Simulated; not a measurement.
KI (rock salt): measured values beside static-lattice DFT from the program (plane waves, PAW), each functional on its own relaxed cell.

Basis and source of the measured values:
- B₀: 0 K or low temperature; 4 K; as given in Klaus Doll, Hermann Stoll, Physical review. B, Condensed matter (1998), arXiv:cond-mat/9801031
- gap: temperature not stated; as given in arXiv:cond-mat/9809176
- ε∞: room temperature; 297 K; as given in H. H. Li, Journal of Physical and Chemical Reference Data (1976), doi:10.1063/1.555536
- ε0: temperature not stated; as given in Anton Stupka, Canadian Journal of Physics (2014), arXiv:1601.08107
- K_Hill, G_Hill: temperature not stated; as given in Cormac Toher, Corey Oses, Jose J. Plata et al., Physical Review Materials (2017), arXiv:1611.05714
- C11, C12, C44: temperature not stated; as given in arXiv:1811.08464
- ΔH_f: room temperature; 298 K; as given in Amanda Wang, Ryan Kingsbury, Matthew McDermott et al., Scientific Reports (2021), doi:10.1038/s41598-021-94550-5

| quantity | measured | HSE06 | LDA | PBE | r²SCAN |
|---|---|---|---|---|---|
| B₀ (GPa) | 12.7 | 11.1 | 16.0 | 10.6 | 12.4 |
| gap (eV) | 6.10 | 4.88 | 3.87 | 3.86 | 4.58 |
| ε∞ | 2.65 | – | 3.12 | 2.80 | 2.73 |
| ε0 | 5.10 | – | 5.05 | 5.88 | 5.00 |
| K_Hill (GPa) | 12.2 | – | 16.0 | 10.6 | 12.4 |
| G_Hill (GPa) | 6.0 | – | 7.4 | 5.7 | 6.6 |
| C11 (GPa) | 27.6 | – | 40.4 | 24.1 | 30.4 |
| C12 (GPa) | 4.5 | – | 3.9 | 3.8 | 3.4 |
| C44 (GPa) | 3.7 | – | 3.6 | 3.8 | 3.9 |
| ΔH_f (eV/atom) | -1.70 | – | -1.49 | -1.50 | -1.71 |
| gap with spin–orbit coupling (eV) | 6.10 | – | – | 3.54 | 4.27 |

Where the basis is not the static lattice, differences also hold thermal and zero-point effects, which the calculations leave out.

All cells were relaxed under the symmetry of their starts (and spin orders); stability against distortions was not tested throughout. Scalar-relativistic: spin–orbit coupling is off unless named, which matters more the heavier the elements.

Potentials: the later of the program's two PAW sets.

The program is a plane-wave DFT code.

Formation energies count from the lowest solids of the elements computed at the same level, not from gases.
